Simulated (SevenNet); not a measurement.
## Cubic ReO3

These are the machine-learned potential SevenNet-0 (trained on PBE and PBE+U data) values and carry that method's errors.

Cell (relaxed at this level):

```xyz
4
Lattice="3.7927 0.0000 0.0000 0.0000 3.7927 0.0000 0.0000 0.0000 3.7927" Properties=species:S:1:pos:R:3 pbc="T T T"
Re     0.0000     0.0000     0.0000
O      1.8964     0.0000     0.0000
O      0.0000     1.8964     0.0000
O      0.0000     0.0000     1.8964
```

```json
{
  "lattice_parameter_a": "3.793 Å",
  "volume_per_atom": "13.64 Å³/atom"
}
```

Measured, for comparison: lattice constant a 3.750 Å, equilibrium volume per atom 13.18 Å³/atom (12 K, zero-point motion not removed; as tabulated in Božin et al. (2012), arXiv:1206.7116). Computed (rounded) less measured: lattice constant a +1.1 %, equilibrium volume per atom +3.5 %.

A machine-learned potential is trained on density-functional data: it inherits that level's misses and adds fitting errors of its own.
